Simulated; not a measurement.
BeTe (zinc blende): measured values beside static-lattice DFT from the program (plane waves, PAW), each functional on its own relaxed cell.

Basis and source of the measured values:
- a, V: temperature not stated; as given in Fabio Bernardini, Maria Peressi, Vincenzo Fiorentini, Physical review. B, Condensed matter (2000), arXiv:cond-mat/0007180
- B₀: room temperature; as given in arXiv:2303.01780
- gap: temperature not stated; as given in arXiv:1807.05623

```tsv
quantity	measured	HSE06	LDA	PBE
a (Å)	5.626	5.631	5.554	[?]
V (Å³/atom)	22.26	22.32	21.42	[?]
B₀ (GPa)	67.0	60.8	63.7	[?]
gap (eV)	2.80	2.66	1.79	[?]
```

Problem. Some entries are withheld; supply them.

Solution. 
- a (Å), PBE: 5.664
- V (Å³/atom), PBE: 22.71
- B₀ (GPa), PBE: 56.4
- gap (eV), PBE: 2.03

Where the basis is not the static lattice, differences also hold thermal and zero-point effects, which the calculations leave out.

All cells were relaxed under the symmetry of their starts (and spin orders); stability against distortions was not tested throughout. Spin–orbit coupling is left out wherever it is not named.

Potentials: the earlier of the program's two PAW sets. The files were generated under PBE; for other functionals the program regenerates the frozen cores, and for LDA and PBEsol the local potential too.

The program is a plane-wave DFT code.
